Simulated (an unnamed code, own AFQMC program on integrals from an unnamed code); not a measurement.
# SiH4− (quartet): AFQMC on the coupled-cluster ladder, aug-cc-pVDZ

Aim: compute SiH4− (quartet) with auxiliary-field quantum Monte Carlo on the same integrals as coupled cluster, and set the energies side by side.

Method: aug-cc-pVDZ, frozen cores; program: unnamed code, Gaussian basis, and an in-house AFQMC program on its integrals; all values are calculated.

To be run: PBE (unrestricted); r2SCAN (unrestricted); CCSD(T) on UHF; PBE0 (unrestricted); B3LYP (unrestricted); wB97M-V (unrestricted); B2PLYP (unrestricted); CCSDT(Q) on UHF; CCSD(T) on UHF; CCSD(T) on UHF; PBE (unrestricted); r2SCAN (unrestricted); PBE0 (unrestricted); B3LYP (unrestricted); wB97M-V (unrestricted); B2PLYP (unrestricted); Phaseless AFQMC, CISD trial on UHF.

## 1. The system

The geometry is a PBE0/def2-TZVPD stationary point (not a proven minimum) of the parent state, kept for this charge and spin.

5 atoms, charge -1, spin multiplicity 4.

Atoms are counted from 1 here; the program's logs count them from 0.

Bond lengths: Si1–H2 1.502 Å, Si1–H3 1.502 Å, Si1–H4 1.502 Å, Si1–H5 1.502 Å. Angles: H2–Si1–H3 109.5°, H2–Si1–H4 109.5°, H2–Si1–H5 109.5°, H3–Si1–H4 109.5°, H3–Si1–H5 109.5°, H4–Si1–H5 109.5°.

## 2. PBE (unrestricted)

in.yaml reads:

```yaml
crystal:
  periodic: [false, false, false]
  atoms:
    - {symbol: Si, position_ang: [0.000000, 0.000000, 0.000000]}
    - {symbol: H, position_ang: [0.864673, 0.868123, 0.869455]}
    - {symbol: H, position_ang: [-0.869974, -0.866902, 0.865375]}
    - {symbol: H, position_ang: [-0.864856, 0.866715, -0.870676]}
    - {symbol: H, position_ang: [0.870158, -0.867936, -0.864154]}
basis:
  gaussian: {orbitals: aug-cc-pVDZ}
total_charge: -1
magnetization: {spin_polarized: true, initial_magnetization: 3}
hamiltonian: {xc: {name: PBE}}
output: {orbitals: {seedname: orbitals}}
```

Command:

```
$ dft run in.yaml --threads 1 --pin off --events-out ev --progress --plain --max-ram 8192MiB --backend cpu
```

Log:

```text
Functional definition: PBE
  name "PBE"
  cite "Perdew, Burke & Ernzerhof, Phys. Rev. Lett. 77, 3865 (1996) doi:10.1103/PhysRevLett.77.3865"
  parent pbe
  parameter kappa = 0.804
  parameter beta = 0.06672455060314922
  exchange = pbe_x(kappa = kappa, mu = beta*pi^2/3)
  correlation = pbe_c(beta = beta)
599 factors; their error is unknown
mean field evaluation 1: about -7928.1641 eV, gradient 1.1e1 eV
mean field evaluation 2: about -7921.0140 eV, gradient 2.7e1 eV
mean field evaluation 4: about -7927.1380 eV, gradient 1.4e1 eV
mean field evaluation 8: about -7929.0755 eV, gradient 6.0e0 eV
mean field evaluation 16: about -7929.6174 eV, gradient 2.9e-2 eV
mean field evaluation 32: about -7929.6175 eV, gradient 2.2e-6 eV
mean field evaluation 64: about -7929.2681 eV, gradient 1.3e0 eV
mean field evaluation 96: about -7929.3772 eV, gradient 1.1e-1 eV
mean field evaluation 128: about -7929.6117 eV, gradient 5.7e-1 eV
mean field evaluation 160: about -7929.6175 eV, gradient 7.0e-3 eV
mean field evaluation 192: about -7929.6192 eV, gradient 3.8e-2 eV
mean field evaluation 224: about -7929.4600 eV, gradient 1.2e-1 eV
mean field evaluation 256: about -7927.8140 eV, gradient 7.7e0 eV
mean field evaluation 288: about -7929.2550 eV, gradient 7.8e-1 eV
mean field evaluation 320: about -7929.5073 eV, gradient 1.6e-3 eV
a density is far from that of the atoms, so the factors are made again for it
619 factors; integrals over basis functions are off by at most 6.3e-4 eV
mean field -7929.62036374 eV, -291.4081734776 hartree, gradient 1.2e-6 eV, S^2 3.754389; 0 other end points of the search recorded, 0 dependent functions left out
reference -7929.62039799 eV, -291.4081747363 hartree; 11, 8 occupied and 52, 55 virtual orbitals, 619 factors
Total energy: -7929.62039799 eV, -291.4081747363 hartree
```

It took 28 s on 1 thread of AMD EPYC 7R13 (Zen 3), shared host; peak memory 1.6 GiB.

From the report: ⟨S²⟩ of the determinant 3.754 (pure quartet: 3.75).

## 3. r2SCAN (unrestricted)

Changes to in.yaml since step 2:

```diff
@@ -12,3 +12,2 @@
 magnetization: {spin_polarized: true, initial_magnetization: 3}
-hamiltonian: {xc: {name: PBE}}
-output: {orbitals: {seedname: orbitals}}
+hamiltonian: {xc: {name: r2SCAN}}
```

The command is unchanged.

Log, shortened:

```text
Functional definition: r2SCAN
  name "r2SCAN"
  cite "Furness, Kaplan, Ning, Perdew & Sun, J. Phys. Chem. Lett. 11, 8208 (2020) doi:10.1021/acs.jpclett.0c02405"
  cite "Furness, Kaplan, Ning, Perdew & Sun, J. Phys. Chem. Lett. 11, 9248 (2020) doi:10.1021/acs.jpclett.0c03077"
  parent r2scan
[...]
599 factors; their error is unknown
[...]
mean field -7932.91806470 eV, -291.5293617528 hartree, gradient 8.0e-6 eV, S^2 3.753576; 21 other end points of the search recorded, 0 dependent functions left out
reference -7932.91809124 eV, -291.5293627279 hartree; 11, 8 occupied and 52, 55 virtual orbitals, 599 factors
Total energy: -7932.91809124 eV, -291.5293627279 hartree
```

Run time: 50 s. Hardware: 1 thread of AMD EPYC 7R13 (Zen 3), shared host; peak memory 1.6 GiB.

From the report: ⟨S²⟩ of the determinant 3.754 (pure quartet: 3.75).

## 4. CCSD(T) on UHF

Changes to in.yaml since step 3:

```diff
@@ -12,2 +12,2 @@
 magnetization: {spin_polarized: true, initial_magnetization: 3}
-hamiltonian: {xc: {name: r2SCAN}}
+correlation: {method: ccsd_t, electrons: outside_noble_gas, hamiltonian_folder: ham}
```

Command:

```
$ dft run in.yaml --threads 1 --pin off --events-out ev --progress --plain --max-ram 24576MiB --backend cuda --devices 0, --max-vram 18GiB
```

Log, shortened:

```text
Functional definition: HF
  name "HF"
  cite "Fock, Z. Phys. 61, 126 (1930) doi:10.1007/BF01340294"
  parent pbe
[...]
612 factors; integrals over basis functions are off by at most 6.3e-4 eV
[...]
mean field -7916.30026322 eV, -290.9186688122 hartree, gradient 3.6e-6 eV, S^2 3.753912; 69 other end points of the search recorded, 0 dependent functions left out
determinant -7916.30026322 eV, -290.9186688122 hartree, with singles and doubles -7920.27951587 eV, -291.0649036500 hartree
determinant -7916.08628683 eV, -290.9108053251 hartree, with singles and doubles -7920.10641795 eV, -291.0585424186 hartree
determinant -7916.07338297 eV, -290.9103311167 hartree, with singles and doubles -7920.11947298 eV, -291.0590221824 hartree
determinant -7916.05048587 eV, -290.9094896640 hartree, with singles and doubles -7920.20830331 eV, -291.0622866367 hartree
[...]
determinant -7915.89198205 eV, -290.9036647561 hartree, with singles and doubles -7920.15464513 eV, -291.0603147347 hartree
determinant -7915.82873141 eV, -290.9013403377 hartree, with singles and doubles -7920.04284519 eV, -291.0562061627 hartree
determinant -7915.49856891 eV, -290.8892070900 hartree, with singles and doubles -7920.06276358 eV, -291.0569381501 hartree
determinant -7915.49442704 eV, -290.8890548788 hartree, with singles and doubles -7920.05475581 eV, -291.0566438702 hartree
5 core orbitals not correlated: weight in the atoms' cores, before any rotation towards them, 1.000 or more for the frozen orbitals, at most 0.000 for the correlated occupied ones
reference -7916.30026322 eV, -290.9186688122 hartree; 6, 3 occupied and 52, 55 virtual orbitals, 612 factors
second order -3.03937349 eV of doubles, -0.00000000 eV of singles
cycle   1  -3.99913346 eV  change    8.1e-9 eV  update   3.0e-6
perturbative correction -0.14750959 eV, -0.0054208776 hartree
Total energy: -7920.44690627 eV, -291.0710551336 hartree
```

Wall time 82 s (1 × NVIDIA H100 80GB HBM3 with 1 thread of AMD EPYC 7R13 (Zen 3), shared host); peak host memory 1.6 GiB.

From the report: ⟨S²⟩ of the determinant 3.754 (pure quartet: 3.75); correlation -4.1466 eV; T1 0.101; largest double amplitude 0.05.

This run also writes the integrals to the folder ham.

## 5. PBE0 (unrestricted)

Changes to in.yaml since step 4:

```diff
@@ -12,2 +12,3 @@
 magnetization: {spin_polarized: true, initial_magnetization: 3}
-correlation: {method: ccsd_t, electrons: outside_noble_gas, hamiltonian_folder: ham}
+hamiltonian: {xc: {name: PBE0}}
+output: {orbitals: {seedname: orbitals}}
```

Command:

```
$ dft run in.yaml --threads 1 --pin off --events-out ev --progress --plain --max-ram 8192MiB --backend cpu
```

Log, shortened:

```text
Functional definition: PBE0
  name "PBE0"
  cite "Adamo & Barone, J. Chem. Phys. 110, 6158 (1999) doi:10.1063/1.478522"
  cite "Perdew, Burke & Ernzerhof, Phys. Rev. Lett. 77, 3865 (1996) doi:10.1103/PhysRevLett.77.3865"
  parent pbe
[...]
614 factors; their error is unknown
[...]
mean field -7930.22627672 eV, -291.4304403688 hartree, gradient 2.6e-6 eV, S^2 3.752397; 19 other end points of the search recorded, 0 dependent functions left out
reference -7930.22630551 eV, -291.4304414272 hartree; 11, 8 occupied and 52, 55 virtual orbitals, 614 factors
Total energy: -7930.22630551 eV, -291.4304414272 hartree
```

Run time: 22 s. Hardware: 1 thread of AMD EPYC 7R13 (Zen 3), shared host; peak memory 1.6 GiB.

From the report: ⟨S²⟩ of the determinant 3.752 (pure quartet: 3.75).

## 6. B3LYP (unrestricted)

Changes to in.yaml since step 5:

```diff
@@ -12,3 +12,2 @@
 magnetization: {spin_polarized: true, initial_magnetization: 3}
-hamiltonian: {xc: {name: PBE0}}
-output: {orbitals: {seedname: orbitals}}
+hamiltonian: {xc: {name: B3LYP}}
```

The command is unchanged.

Log, shortened:

```text
Functional definition: B3LYP
  name "B3LYP"
  cite "Stephens, Devlin, Chabalowski & Frisch, J. Phys. Chem. 98, 11623 (1994) doi:10.1021/j100096a001"
  cite "Becke, Phys. Rev. A 38, 3098 (1988) doi:10.1103/PhysRevA.38.3098"
  cite "Lee, Yang & Parr, Phys. Rev. B 37, 785 (1988) doi:10.1103/PhysRevB.37.785"
  cite "Vosko, Wilk & Nusair, Can. J. Phys. 58, 1200 (1980) doi:10.1139/p80-159"
[...]
607 factors; their error is unknown
[...]
mean field -7934.39290582 eV, -291.5835611643 hartree, gradient 2.5e-6 eV, S^2 3.752315; 21 other end points of the search recorded, 0 dependent functions left out
reference -7934.39311089 eV, -291.5835687005 hartree; 11, 8 occupied and 52, 55 virtual orbitals, 607 factors
Total energy: -7934.39311089 eV, -291.5835687005 hartree
```

Wall time 28 s (1 thread of AMD EPYC 7R13 (Zen 3), shared host); peak memory 1.6 GiB.

From the report: ⟨S²⟩ of the determinant 3.752 (pure quartet: 3.75).

## 7. wB97M-V (unrestricted)

Changes to in.yaml since step 6:

```diff
@@ -12,2 +12,3 @@
 magnetization: {spin_polarized: true, initial_magnetization: 3}
-hamiltonian: {xc: {name: B3LYP}}
+hamiltonian: {xc: {name: wB97M-V}}
+output: {orbitals: {seedname: orbitals}}
```

Launched as before.

Log, shortened:

```text
Functional definition: wB97M-V
  name "wB97M-V"
  cite "Mardirossian & Head-Gordon, J. Chem. Phys. 144, 214110 (2016) doi:10.1063/1.4952647"
  cite "Becke, J. Chem. Phys. 107, 8554 (1997) doi:10.1063/1.475007"
  cite "Vydrov & Van Voorhis, J. Chem. Phys. 133, 244103 (2010) doi:10.1063/1.3521275"
  # Of w^i u^j: cxij and so on, Table III.
[...]
  gx(w, u) = 1 - cx + cx01*u + cx10*w
  gss(w, u) = css00 + css04*u^4 + css10*w + css20*w^2 + css43*w^4*u^3
  gos(w, u) = cos00 + cos10*w + (cos20 + cos21*u)*w^2 + (cos60 + cos61*u)*w^6
[...]
      + integral(e_c_pw_mod_opposite_spin*gos(b97_w_opposite, b97_u_opposite)) + vv10(b, c)
599 factors; their error is unknown
287 factors; integrals over basis functions are off by at most 3.7e-6 eV
[...]
mean field -7932.00791624 eV, -291.4959144138 hartree, gradient 1.3e-6 eV, S^2 3.751125; 10 other end points of the search recorded, 0 dependent functions left out
reference -7932.00794828 eV, -291.4959155913 hartree; 11, 8 occupied and 52, 55 virtual orbitals, 599 factors
Total energy: -7932.00794828 eV, -291.4959155913 hartree
```

It took 48 s on 1 thread of AMD EPYC 7R13 (Zen 3), shared host; peak memory 1.6 GiB.

From the report: ⟨S²⟩ of the determinant 3.751 (pure quartet: 3.75).

## 8. B2PLYP (unrestricted)

Changes to in.yaml since step 7:

```diff
@@ -12,3 +12,3 @@
 magnetization: {spin_polarized: true, initial_magnetization: 3}
-hamiltonian: {xc: {name: wB97M-V}}
-output: {orbitals: {seedname: orbitals}}
+hamiltonian: {xc: {name: B2PLYP}}
+correlation: {electrons: outside_noble_gas}
```

The command is unchanged.

Log, shortened:

```text
Functional definition: B2PLYP
  name "B2PLYP"
  cite "Grimme, J. Chem. Phys. 124, 034108 (2006) doi:10.1063/1.2148954"
  cite "Becke, Phys. Rev. A 38, 3098 (1988) doi:10.1103/PhysRevA.38.3098"
  cite "Lee, Yang & Parr, Phys. Rev. B 37, 785 (1988) doi:10.1103/PhysRevB.37.785"
[...]
612 factors; integrals over basis functions are off by at most 6.3e-4 eV
[...]
mean field -7928.53168977 eV, -291.3681654473 hartree, gradient 1.4e-6 eV, S^2 3.753173; 10 other end points of the search recorded, 0 dependent functions left out
5 core orbitals not correlated: weight in the atoms' cores, before any rotation towards them, 1.000 or more for the frozen orbitals, at most 0.000 for the correlated occupied ones
reference -7928.53182607 eV, -291.3681704563 hartree; 6, 3 occupied and 52, 55 virtual orbitals, 612 factors
second order -4.22293345 eV of doubles, -0.00000000 eV of singles
Total energy: -7929.67201810 eV, -291.4100717406 hartree
```

Run time: 9 s. Hardware: 1 thread of AMD EPYC 7R13 (Zen 3), shared host; peak memory 1.6 GiB.

From the report: ⟨S²⟩ of the determinant 3.753 (pure quartet: 3.75).

## 9. CCSDT(Q) on UHF

Changes to in.yaml since step 8:

```diff
@@ -12,3 +12,2 @@
 magnetization: {spin_polarized: true, initial_magnetization: 3}
-hamiltonian: {xc: {name: B2PLYP}}
-correlation: {electrons: outside_noble_gas}
+correlation: {method: ccsdt_q, electrons: outside_noble_gas}
```

Command:

```
$ dft run in.yaml --threads 1 --pin off --events-out ev --progress --plain --max-ram 24576MiB --backend cuda --devices 0, --max-vram 18GiB
```

Log, shortened:

```text
Functional definition: HF
  name "HF"
  cite "Fock, Z. Phys. 61, 126 (1930) doi:10.1007/BF01340294"
  parent pbe
[...]
1084 factors; integrals over basis functions are off by at most 1.3e-7 eV
[...]
a density is far from that of the atoms, so the factors are made again for it
1119 factors; integrals over basis functions are off by at most 1.4e-7 eV
[...]
mean field -7916.30028520 eV, -290.9186696201 hartree, gradient 1.6e-6 eV, S^2 3.753912; 69 other end points of the search recorded, 0 dependent functions left out
determinant -7916.30028520 eV, -290.9186696201 hartree, with singles and doubles -7920.27968578 eV, -291.0649098942 hartree
determinant -7916.08630897 eV, -290.9108061385 hartree, with singles and doubles -7920.10642592 eV, -291.0585427116 hartree
determinant -7916.07340615 eV, -290.9103319687 hartree, with singles and doubles -7920.11948299 eV, -291.0590225501 hartree
[...]
determinant -7915.82875467 eV, -290.9013411926 hartree, with singles and doubles -7920.04285453 eV, -291.0562065061 hartree
determinant -7915.49859119 eV, -290.8892079085 hartree, with singles and doubles -7920.06277276 eV, -291.0569384877 hartree
determinant -7915.49444877 eV, -290.8890556773 hartree, with singles and doubles -7920.05476485 eV, -291.0566442021 hartree
5 core orbitals not correlated: weight in the atoms' cores, before any rotation towards them, 1.000 or more for the frozen orbitals, at most 0.000 for the correlated occupied ones
reference -7916.30028520 eV, -290.9186696201 hartree; 6, 3 occupied and 52, 55 virtual orbitals, 1119 factors
second order -3.03938056 eV of doubles, -0.00000000 eV of singles
cycle   1  -3.61538860 eV  change   -5.8e-1 eV  update   9.4e-2
[...]
cycle  37  -4.20526994 eV  change    4.4e-7 eV  update   4.8e-7
perturbative correction -0.01062076 eV, -0.0003903056 hartree
Total energy: -7920.51617589 eV, -291.0736007454 hartree
```

It took 3.2 min on 1 × NVIDIA H100 80GB HBM3 with 1 thread of AMD EPYC 7R13 (Zen 3), shared host; peak host memory 1.6 GiB.

From the report: ⟨S²⟩ of the determinant 3.754 (pure quartet: 3.75); correlation -4.2159 eV; T1 0.118; largest double amplitude 0.07.

## 10. CCSD(T) on UHF

Changes to in.yaml since step 9:

```diff
@@ -9,5 +9,5 @@
 basis:
-  gaussian: {orbitals: aug-cc-pVDZ}
+  gaussian: {orbitals: "def2-TZVPPD.json"}
 total_charge: -1
 magnetization: {spin_polarized: true, initial_magnetization: 3}
-correlation: {method: ccsdt_q, electrons: outside_noble_gas}
+correlation: {method: ccsd_t, electrons: outside_noble_gas}
```

Launched as before.

Log, shortened:

```text
Functional definition: HF
  name "HF"
  cite "Fock, Z. Phys. 61, 126 (1930) doi:10.1007/BF01340294"
  parent pbe
[...]
630 factors; integrals over basis functions are off by at most 4.7e-4 eV
[...]
mean field -7915.54977487 eV, -290.8910888742 hartree, gradient 9.3e-6 eV, S^2 3.760752; 65 other end points of the search recorded, 0 dependent functions left out
determinant -7915.54977487 eV, -290.8910888742 hartree, with singles and doubles -7920.41793421 eV, -291.0699904302 hartree
determinant -7915.52648409 eV, -290.8902329537 hartree, with singles and doubles -7920.48372978 eV, -291.0724083727 hartree
determinant -7915.51517972 eV, -290.8898175259 hartree, with singles and doubles -7920.46819435 eV, -291.0718374561 hartree
determinant -7915.50343865 eV, -290.8893860496 hartree, with singles and doubles -7920.38534540 eV, -291.0687928135 hartree
[...]
determinant -7915.21562731 eV, -290.8788091779 hartree, with singles and doubles -7920.30291958 eV, -291.0657637203 hartree
determinant -7915.00380605 eV, -290.8710248901 hartree, with singles and doubles -7920.18311731 eV, -291.0613610680 hartree
determinant -7914.72815325 eV, -290.8608948363 hartree, with singles and doubles -7920.18850538 eV, -291.0615590762 hartree
determinant -7914.57430169 eV, -290.8552408961 hartree, with singles and doubles -7920.15797335 eV, -291.0604370446 hartree
5 core orbitals not correlated: weight in the atoms' cores, before any rotation towards them, 1.000 or more for the frozen orbitals, at most 0.000 for the correlated occupied ones
reference -7915.52648409 eV, -290.8902329537 hartree; 6, 3 occupied and 105, 108 virtual orbitals, 630 factors
second order -3.97015698 eV of doubles, -0.00000000 eV of singles
cycle   1  -4.86493949 eV  change   -1.6e-8 eV  update   6.6e-6
perturbative correction -0.22381284 eV, -0.0082249700 hartree
Total energy: -7920.61523641 eV, -291.0772411523 hartree
```

Run time: 92 s. Hardware: 1 × NVIDIA H100 80GB HBM3 with 1 thread of AMD EPYC 7R13 (Zen 3), shared host; peak host memory 1.6 GiB.

From the report: ⟨S²⟩ of the determinant 3.754 (pure quartet: 3.75); correlation -5.0888 eV; T1 0.051; largest double amplitude 0.05.

## 11. CCSD(T) on UHF

Changes to in.yaml since step 10:

```diff
@@ -9,3 +9,3 @@
 basis:
-  gaussian: {orbitals: "def2-TZVPPD.json"}
+  gaussian: {orbitals: "def2-QZVPPD.json"}
 total_charge: -1
```

Launched as before.

Log, shortened:

```text
Functional definition: HF
  name "HF"
  cite "Fock, Z. Phys. 61, 126 (1930) doi:10.1007/BF01340294"
  parent pbe
[...]
1189 factors; integrals over basis functions are off by at most 6.9e-4 eV
[...]
a density is far from that of the atoms, so the factors are made again for it
1228 factors; integrals over basis functions are off by at most 6.8e-4 eV
[...]
mean field -7916.36207262 eV, -290.9209402659 hartree, gradient 1.0e-6 eV, S^2 3.752675; 69 other end points of the search recorded, 0 dependent functions left out
determinant -7916.36207262 eV, -290.9209402659 hartree, with singles and doubles -7921.42037558 eV, -291.1068294710 hartree
determinant -7916.33743758 eV, -290.9200349450 hartree, with singles and doubles -7921.33351884 eV, -291.1036375445 hartree
determinant -7916.33743736 eV, -290.9200349368 hartree, with singles and doubles -7921.33427914 eV, -291.1036654852 hartree
[...]
determinant -7916.05355603 eV, -290.9096024903 hartree, with singles and doubles -7921.18108287 eV, -291.0980356262 hartree
determinant -7915.88724501 eV, -290.9034906729 hartree, with singles and doubles -7921.05577994 eV, -291.0934308282 hartree
determinant -7915.57688678 eV, -290.8920852184 hartree, with singles and doubles -7921.06448066 eV, -291.0937505738 hartree
determinant -7915.49939763 eV, -290.8892375448 hartree, with singles and doubles -7921.03439725 eV, -291.0926450291 hartree
5 core orbitals not correlated: weight in the atoms' cores, before any rotation towards them, 1.000 or more for the frozen orbitals, at most 0.000 for the correlated occupied ones
reference -7916.36207262 eV, -290.9209402659 hartree; 6, 3 occupied and 197, 200 virtual orbitals, 1228 factors
second order -4.04365809 eV of doubles, -0.00000000 eV of singles
cycle   1  -4.91214268 eV  change    5.1e-7 eV  update   7.2e-6
perturbative correction -0.22701274 eV, -0.0083425644 hartree
Total energy: -7921.50122805 eV, -291.1098007443 hartree
```

It took 3 min on 1 × NVIDIA H100 80GB HBM3 with 1 thread of AMD EPYC 7R13 (Zen 3), shared host; peak host memory 1.6 GiB.

From the report: ⟨S²⟩ of the determinant 3.753 (pure quartet: 3.75); correlation -5.1392 eV; T1 0.074; largest double amplitude 0.04.

## 12. PBE (unrestricted)

Changes to in.yaml since step 11:

```diff
@@ -9,5 +9,6 @@
 basis:
-  gaussian: {orbitals: "def2-QZVPPD.json"}
+  gaussian: {orbitals: def2-TZVPD}
 total_charge: -1
 magnetization: {spin_polarized: true, initial_magnetization: 3}
-correlation: {method: ccsd_t, electrons: outside_noble_gas}
+hamiltonian: {xc: {name: PBE}}
+output: {orbitals: {seedname: orbitals}}
```

Command:

```
$ dft run in.yaml --threads 1 --pin off --events-out ev --progress --plain --max-ram 8192MiB --backend cpu
```

Log, shortened:

```text
Functional definition: PBE
  name "PBE"
  cite "Perdew, Burke & Ernzerhof, Phys. Rev. Lett. 77, 3865 (1996) doi:10.1103/PhysRevLett.77.3865"
  parent pbe
[...]
479 factors; their error is unknown
[...]
mean field -7929.30430139 eV, -291.3965584007 hartree, gradient 3.3e-6 eV, S^2 3.754836; 14 other end points of the search recorded, 0 dependent functions left out
reference -7929.30434654 eV, -291.3965600599 hartree; 11, 8 occupied and 68, 71 virtual orbitals, 479 factors
Total energy: -7929.30434654 eV, -291.3965600599 hartree
```

It took 36 s on 1 thread of AMD EPYC 7R13 (Zen 3), shared host; peak memory 1.6 GiB.

From the report: ⟨S²⟩ of the determinant 3.755 (pure quartet: 3.75).

## 13. r2SCAN (unrestricted)

Changes to in.yaml since step 12:

```diff
@@ -12,3 +12,2 @@
 magnetization: {spin_polarized: true, initial_magnetization: 3}
-hamiltonian: {xc: {name: PBE}}
-output: {orbitals: {seedname: orbitals}}
+hamiltonian: {xc: {name: r2SCAN}}
```

Launched as before.

Log, shortened:

```text
Functional definition: r2SCAN
  name "r2SCAN"
  cite "Furness, Kaplan, Ning, Perdew & Sun, J. Phys. Chem. Lett. 11, 8208 (2020) doi:10.1021/acs.jpclett.0c02405"
  cite "Furness, Kaplan, Ning, Perdew & Sun, J. Phys. Chem. Lett. 11, 9248 (2020) doi:10.1021/acs.jpclett.0c03077"
  parent r2scan
[...]
479 factors; their error is unknown
[...]
mean field -7932.58385909 eV, -291.5170799232 hartree, gradient 1.4e-6 eV, S^2 3.765367; 12 other end points of the search recorded, 0 dependent functions left out
reference -7932.58387730 eV, -291.5170805924 hartree; 11, 8 occupied and 68, 71 virtual orbitals, 479 factors
Total energy: -7932.58387730 eV, -291.5170805924 hartree
```

Wall time 57 s (1 thread of AMD EPYC 7R13 (Zen 3), shared host); peak memory 1.6 GiB.

From the report: ⟨S²⟩ of the determinant 3.765 (pure quartet: 3.75).

(Part 1 of 2 ends here.)
